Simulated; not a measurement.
## Computed properties of V

V (bcc (W type), space group No. 229), a = 2.9818 Å, b = 2.9818 Å, c = 2.9818 Å, α = 90.00°, β = 90.00°, γ = 90.00°; the cell used has 1 atom.

Space group Im-3m (No. 229), bcc (W type); conventional cell a = b = c = 2.9818 Å, α = β = γ = 90.00°.

Method: r²SCAN in a plane-wave PAW code. Structure relaxed to zero pressure with the same functional. Other levels are named where they apply.

**Cell and energy**

```yaml
volume_per_atom: 13.26 Å³
density: 6.38 g/cm³
```

**Electronic structure**

```yaml
electronic_character: metallic (no gap)
Density of states at the Fermi level: 1.7 states/eV per atom (mean over ±0.08 eV)
```

**Magnetism**

```yaml
magnetic_order: non-magnetic (starting moments vanished)
```

Measured values beside these (the calculation is for a static lattice, so differences also hold thermal and zero-point effects unless the basis says static lattice):

| quantity | measured | r²SCAN | basis and source |
|---|---|---|---|
| a (Å) | 3.021 | 2.982 | static lattice; 0 K; static lattice: zero-point anharmonic expansion removed; as given in Daniel Mejia-Rodriguez, S. B. Trickey, Physical review. B. (2018), arXiv:1807.09216 |

The r²SCAN relaxation kept the symmetry of its start. The workflow began spin-polarised and lost its moments.

Potentials: the later of the program's two PAW sets.
